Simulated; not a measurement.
# C3H6O2: a spread of methods and bases

How do the results and run time of C3H6O2 respond when the settings are drawn wide?

Method: the settings change from run to run; program: unnamed code, Gaussian basis.

## (1) The molecule

The structure was relaxed beforehand with PBE0-D4 in a triple-zeta def2 set.

SMILES `C1COCO1`, 11 atoms, charge 0, spin multiplicity 1.

Atoms are counted from 1 here; the program's logs count them from 0.

Bond lengths: C1–C2 1.542 Å, C1–O5 1.415 Å, C1–H6 1.096 Å, C1–H7 1.091 Å, C2–O3 1.414 Å, C2–H8 1.091 Å, C2–H9 1.097 Å, O3–C4 1.397 Å, C4–O5 1.398 Å, C4–H10 1.105 Å, C4–H11 1.091 Å. Angles: C2–C1–O5 104.2°, C2–C1–H6 111.3°, C2–C1–H7 113.3°, O5–C1–H6 110.7°, O5–C1–H7 108.2°, H6–C1–H7 108.9°, C1–C2–O3 104.2°, C1–C2–H8 113.4°, C1–C2–H9 111.3°, O3–C2–H8 108.2°, O3–C2–H9 110.7°, H8–C2–H9 109.0°, C2–O3–C4 104.9°, O3–C4–O5 106.3°, O3–C4–H10 110.4°, O3–C4–H11 109.5°, O5–C4–H10 110.4°, O5–C4–H11 109.5° and more.

## (2) CAM-B3LYP/def2-TZVPP

Set apart from the defaults: a point charge of 2.00 e beside it, D4 dispersion, relativity set to none, the search for lower states set to full.

The input, in.yaml:

```yaml
crystal:
  periodic: [false, false, false]
  atoms:
    - {symbol: C, position_ang: [0.031835, 0.987523, -0.430170]}
    - {symbol: C, position_ang: [-0.038990, -0.455439, -0.969188]}
    - {symbol: O, position_ang: [-0.455969, -1.220809, 0.144773]}
    - {symbol: C, position_ang: [-0.069192, -0.473846, 1.260021]}
    - {symbol: O, position_ang: [-0.308945, 0.864975, 0.938077]}
    - {symbol: H, position_ang: [1.038440, 1.406748, -0.543637]}
    - {symbol: H, position_ang: [-0.686642, 1.659881, -0.901028]}
    - {symbol: H, position_ang: [-0.772123, -0.585160, -1.766000]}
    - {symbol: H, position_ang: [0.940386, -0.794680, -1.327572]}
    - {symbol: H, position_ang: [1.002494, -0.632408, 1.477671]}
    - {symbol: H, position_ang: [-0.681285, -0.756783, 2.117052]}
basis:
  gaussian: {orbitals: def2-TZVPP, point_charges: [{charge: 2.00, position_ang: [5.910, 0.913, 0.059]}]}
hamiltonian: {xc: {name: CAM-B3LYP}, dispersion: d4, pseudopotentials: {relativity: none}}
scf: {lower_state_search: full}
output: {forces: true}
```

Started as:

```bash
$ dft run in.yaml --threads 4 --pin off --events-out ev --progress --plain --max-ram 10444MiB
```

Standard output, cut to the lines that bear on the results:

```text
Functional definition: CAM-B3LYP
  name "CAM-B3LYP"
  cite "Yanai, Tew & Handy, Chem. Phys. Lett. 393, 51 (2004) doi:10.1016/j.cplett.2004.06.011"
  cite "Iikura, Tsuneda, Yanai & Hirao, J. Chem. Phys. 115, 3540 (2001) doi:10.1063/1.1383587"
  cite "Becke, Phys. Rev. A 38, 3098 (1988) doi:10.1103/PhysRevA.38.3098"
  cite "Lee, Yang & Parr, Phys. Rev. B 37, 785 (1988) doi:10.1103/PhysRevB.37.785"
  cite "Vosko, Wilk & Nusair, Can. J. Phys. 58, 1200 (1980) doi:10.1139/p80-159"
[...]
  # Exact exchange under (alpha + beta erf(omega r))/r, Becke's under what is left of 1/r.
[...]
1196 factors; their error is unknown
303 factors; integrals over basis functions are off by at most 8.4e-6 eV
[...]
mean field -7301.98627918 eV, -268.3430462958 hartree, gradient 1.7e-5 eV, S^2 0.000000; 0 other end points of the search recorded, 0 dependent functions left out
[...]
reference -7301.98639616 eV, -268.3430505948 hartree; 20, 20 occupied and 219, 219 virtual orbitals, 1196 factors
Total energy: -7302.13875364 eV, -268.3486496288 hartree
Atom 0 at     0.031835     0.987523    -0.430170 Å, force    -0.415439     0.045478    -0.016005 eV/Å
Atom 1 at    -0.038990    -0.455439    -0.969188 Å, force    -0.232635    -0.056878    -0.145287 eV/Å
Atom 2 at    -0.455969    -1.220809     0.144773 Å, force     0.288669     0.182209     0.047028 eV/Å
Atom 3 at    -0.069192    -0.473846     1.260021 Å, force    -0.528319    -0.188494     0.190074 eV/Å
Atom 4 at    -0.308945     0.864975     0.938077 Å, force     0.298417     0.019375    -0.111116 eV/Å
Atom 5 at     1.038440     1.406748    -0.543637 Å, force     0.095530     0.076545    -0.011898 eV/Å
Atom 6 at    -0.686642     1.659881    -0.901028 Å, force     0.153890    -0.043604     0.046890 eV/Å
Atom 7 at    -0.772123    -0.585160    -1.766000 Å, force     0.136495     0.007689     0.078868 eV/Å
Atom 8 at     0.940386    -0.794680    -1.327572 Å, force    -0.007037    -0.052868    -0.022565 eV/Å
Atom 9 at     1.002494    -0.632408     1.477671 Å, force     0.103912    -0.014314     0.004125 eV/Å
Atom 10 at    -0.681285    -0.756783     2.117052 Å, force     0.140794     0.022799    -0.085026 eV/Å
Dipole moment:    -0.101352     0.017587    -0.223307 e Å
```

It took 3.4 s on 4 threads of Arm Neoverse V2, shared host; peak memory 0.7 GiB.

Largest force 0.592 eV/Å, dipole 1.18 D.

## (3) revPBE0/x2c-TZVPPall

Set apart from the defaults: D3(BJ) dispersion.

Changes to in.yaml since step 2:

```diff
@@ -15,5 +15,3 @@
 basis:
-  gaussian: {orbitals: def2-TZVPP, point_charges: [{charge: 2.00, position_ang: [5.910, 0.913, 0.059]}]}
-hamiltonian: {xc: {name: CAM-B3LYP}, dispersion: d4, pseudopotentials: {relativity: none}}
-scf: {lower_state_search: full}
-output: {forces: true}
+  gaussian: {orbitals: x2c-TZVPPall}
+hamiltonian: {xc: {name: revPBE0}, dispersion: d3bj}
```

Launched as before.

Standard output:

```text
Functional definition: revPBE0
  name "revPBE0"
  cite "Zhang & Yang, Phys. Rev. Lett. 80, 890 (1998) doi:10.1103/PhysRevLett.80.890"
  cite "Adamo & Barone, J. Chem. Phys. 110, 6158 (1999) doi:10.1063/1.478522"
  cite "Perdew, Burke & Ernzerhof, Phys. Rev. Lett. 77, 3865 (1996) doi:10.1103/PhysRevLett.77.3865"
  parameter a = 0.25
  parameter kappa = 1.245
  parameter beta = 0.06672455060314922
  exchange = (1 - a)*pbe_x(kappa = kappa, mu = beta*pi^2/3) + a*exact_x
  correlation = pbe_c(beta = beta)
1196 factors; their error is unknown
mean field evaluation 1: about -7300.8780 eV, gradient 4.9e1 eV
mean field evaluation 2: about -7299.1123 eV, gradient 5.9e1 eV
mean field evaluation 4: about -7305.7390 eV, gradient 3.0e0 eV
mean field evaluation 8: about -7305.7424 eV, gradient 5.9e-2 eV
mean field -7305.74239787 eV, -268.4810811118 hartree, gradient 6.1e-5 eV, S^2 0.000000; 0 other end points of the search recorded, 0 dependent functions left out
reference -7305.74243498 eV, -268.4810824754 hartree; 20, 20 occupied and 219, 219 virtual orbitals, 1196 factors
Total energy: -7306.17633173 eV, -268.4970278870 hartree
Relativity: scalar
```

Run time: 1.8 s. Hardware: 4 threads of Arm Neoverse V2, shared host; peak memory 0.41 GiB.

## (4) BLYP/def2-mTZVPP

Options: D3(BJ) dispersion.

Changes to in.yaml since step 3:

```diff
@@ -15,3 +15,3 @@
 basis:
-  gaussian: {orbitals: x2c-TZVPPall}
-hamiltonian: {xc: {name: revPBE0}, dispersion: d3bj}
+  gaussian: {orbitals: def2-mTZVPP}
+hamiltonian: {xc: {name: BLYP}, dispersion: d3bj}
```

Same command.

Standard output:

```text
Functional definition: BLYP
  name "BLYP"
  cite "Becke, Phys. Rev. A 38, 3098 (1988) doi:10.1103/PhysRevA.38.3098"
  cite "Lee, Yang & Parr, Phys. Rev. B 37, 785 (1988) doi:10.1103/PhysRevB.37.785"
  parameter beta = 0.0042
  parameter a = 0.04918
  parameter b = 0.132
  parameter c = 0.2533
  parameter d = 0.349
  exchange = b88_x(beta = beta)
  correlation = lyp_c(a = a, b = b, c = c, d = d)
1202 factors; their error is unknown
mean field evaluation 1: about -7292.3179 eV, gradient 7.0e1 eV
mean field evaluation 2: about -7271.0544 eV, gradient 1.3e2 eV
mean field evaluation 4: about -7302.1494 eV, gradient 9.5e0 eV
mean field evaluation 8: about -7302.3046 eV, gradient 2.7e-1 eV
mean field evaluation 16: about -7302.2697 eV, gradient 2.8e-4 eV
mean field -7302.26974023 eV, -268.3534632973 hartree, gradient 7.8e-5 eV, S^2 0.000000; 0 other end points of the search recorded, 0 dependent functions left out
reference -7302.27004933 eV, -268.3534746564 hartree; 20, 20 occupied and 115, 115 virtual orbitals, 1202 factors
Total energy: -7302.66942849 eV, -268.3681515700 hartree
```

Wall time 0.95 s (4 threads of Arm Neoverse V2, shared host).

## (5) RPA/6-31G*

Changes to in.yaml since step 4:

```diff
@@ -15,3 +15,4 @@
 basis:
-  gaussian: {orbitals: def2-mTZVPP}
-hamiltonian: {xc: {name: BLYP}, dispersion: d3bj}
+  gaussian: {orbitals: "6-31G*"}
+hamiltonian: {xc: {name: HSE06}}
+correlation: {method: rpa}
```

The command is unchanged.

Standard output, cut to the lines that bear on the results:

```text
Functional definition: HSE06
  name "HSE06"
  cite "Heyd, Scuseria & Ernzerhof, J. Chem. Phys. 118, 8207 (2003) doi:10.1063/1.1564060"
  cite "Krukau, Vydrov, Izmaylov & Scuseria, J. Chem. Phys. 125, 224106 (2006) doi:10.1063/1.2404663"
  cite "Heyd & Scuseria, J. Chem. Phys. 120, 7274 (2004) doi:10.1063/1.1668634"
  cite "Ernzerhof & Perdew, J. Chem. Phys. 109, 3313 (1998) doi:10.1063/1.476928"
  cite "Perdew, Burke & Ernzerhof, Phys. Rev. Lett. 77, 3865 (1996) doi:10.1103/PhysRevLett.77.3865"
  parent pbe
[...]
  # The whole range is PBE's own exchange, as in plane waves. The composition of these papers is wPBEh.
[...]
884 factors; integrals over basis functions are off by at most 1.3e-3 eV
109 factors; integrals over basis functions are off by at most 2.4e-7 eV
[...]
mean field -7293.51424650 eV, -268.0317048374 hartree, gradient 1.9e-6 eV, S^2 0.000000; 0 other end points of the search recorded, 0 dependent functions left out
5 core orbitals not correlated: weight in the atoms' cores, before any rotation towards them, 1.000 or more for the frozen orbitals, at most 0.000 for the correlated occupied ones
reference -7259.13291489 eV, -266.7682142050 hartree; 15, 15 occupied and 67, 67 virtual orbitals, 884 factors
Total energy: -7287.83892917 eV, -267.8231407724 hartree
```

Wall time 1.3 s (4 threads of Arm Neoverse V2, shared host).

## (6) wB97/def2-TZVPD

Options: density fitting with def2-universal-jkfit.

Changes to in.yaml since step 5:

```diff
@@ -15,4 +15,3 @@
 basis:
-  gaussian: {orbitals: "6-31G*"}
-hamiltonian: {xc: {name: HSE06}}
-correlation: {method: rpa}
+  gaussian: {orbitals: def2-TZVPD, fitting: {mean_field: def2-universal-jkfit}}
+hamiltonian: {xc: {name: wB97}}
```

The command is unchanged.

Standard output, cut to the lines that bear on the results:

```text
Functional definition: wB97
  name "wB97"
  cite "Chai & Head-Gordon, J. Chem. Phys. 128, 084106 (2008) doi:10.1063/1.2834918"
  cite "Becke, J. Chem. Phys. 107, 8554 (1997) doi:10.1063/1.475007"
[...]
  # The coefficients of nought are those of the uniform gas.
[...]
      + integral(e_c_pw_opposite_spin*poly(b97_u_opposite, 1, cos1, cos2, cos3, cos4))
487 factors; integrals over basis functions are off by at most 8.8e-1 eV
487 factors; integrals over basis functions are off by at most 1.8e-4 eV
[...]
mean field -7303.83414497 eV, -268.4109541112 hartree, gradient 1.4e-5 eV, S^2 0.000000; 0 other end points of the search recorded, 0 dependent functions left out
reference -7303.83413223 eV, -268.4109536430 hartree; 20, 20 occupied and 225, 225 virtual orbitals, 487 factors
Total energy: -7303.83413223 eV, -268.4109536430 hartree
```

Run time: 4.2 s. Hardware: 4 threads of Arm Neoverse V2, shared host; peak memory 0.54 GiB.

## (7) BHLYP/STO-3G

This run has atoms shaken by 0.03 Å, high accuracy.

The input, in.yaml:

```yaml
crystal:
  periodic: [false, false, false]
  atoms:
    - {symbol: C, position_ang: [0.059886, 0.967368, -0.427164]}
    - {symbol: C, position_ang: [-0.069205, -0.457449, -0.943358]}
    - {symbol: O, position_ang: [-0.488181, -1.196757, 0.115580]}
    - {symbol: C, position_ang: [-0.089394, -0.457729, 1.301045]}
    - {symbol: O, position_ang: [-0.287964, 0.896196, 0.949349]}
    - {symbol: H, position_ang: [1.011104, 1.377216, -0.512057]}
    - {symbol: H, position_ang: [-0.692846, 1.620769, -0.930848]}
    - {symbol: H, position_ang: [-0.780289, -0.573405, -1.729252]}
    - {symbol: H, position_ang: [0.943143, -0.828444, -1.344793]}
    - {symbol: H, position_ang: [1.028920, -0.622544, 1.467987]}
    - {symbol: H, position_ang: [-0.715434, -0.769697, 2.123336]}
basis:
  gaussian: {orbitals: STO-3G}
hamiltonian: {xc: {name: BHLYP}}
accuracy: high
output: {forces: true}
```

Same command.

Standard output, cut to the lines that bear on the results:

```text
Functional definition: BHLYP
  name "BHLYP"
  cite "Becke, J. Chem. Phys. 98, 1372 (1993) doi:10.1063/1.464304"
  cite "Becke, Phys. Rev. A 38, 3098 (1988) doi:10.1103/PhysRevA.38.3098"
  cite "Lee, Yang & Parr, Phys. Rev. B 37, 785 (1988) doi:10.1103/PhysRevB.37.785"
[...]
687 factors; integrals over basis functions are off by at most 4.9e-9 eV
[...]
mean field -7203.51205200 eV, -264.7241851951 hartree, gradient 8.1e-8 eV, S^2 0.000000; 0 other end points of the search recorded, 0 dependent functions left out
[...]
reference -7203.51207425 eV, -264.7241860130 hartree; 20, 20 occupied and 11, 11 virtual orbitals, 687 factors
Total energy: -7203.51207425 eV, -264.7241860130 hartree
Atom 0 at     0.059886     0.967368    -0.427164 Å, force    -3.204075     1.024661    -0.773007 eV/Å
Atom 1 at    -0.069205    -0.457449    -0.943358 Å, force     4.022294     0.200490    -3.113488 eV/Å
Atom 2 at    -0.488181    -1.196757     0.115580 Å, force    -1.753974    -3.326811     3.773157 eV/Å
Atom 3 at    -0.089394    -0.457729     1.301045 Å, force     2.169959    -0.823666    -1.879624 eV/Å
Atom 4 at    -0.287964     0.896196     0.949349 Å, force    -1.081118     1.687420     1.803394 eV/Å
Atom 5 at     1.011104     1.377216    -0.512057 Å, force     2.822989     1.089125    -0.737764 eV/Å
Atom 6 at    -0.692846     1.620769    -0.930848 Å, force     0.708059    -0.112966     0.296393 eV/Å
Atom 7 at    -0.780289    -0.573405    -1.729252 Å, force    -0.984687     0.094366    -1.301520 eV/Å
Atom 8 at     0.943143    -0.828444    -1.344793 Å, force    -1.287935     0.579624     0.439498 eV/Å
Atom 9 at     1.028920    -0.622544     1.467987 Å, force    -1.046372    -0.234924     0.458941 eV/Å
Atom 10 at    -0.715434    -0.769697     2.123336 Å, force    -0.365141    -0.177318     1.034020 eV/Å
Dipole moment:     0.182354     0.045237    -0.136058 e Å
```

Run time: 1.1 s. Hardware: 4 threads of Arm Neoverse V2, shared host.

Largest force 5.327 eV/Å, dipole 1.11 D.

(Continued in part 2 of 2.)
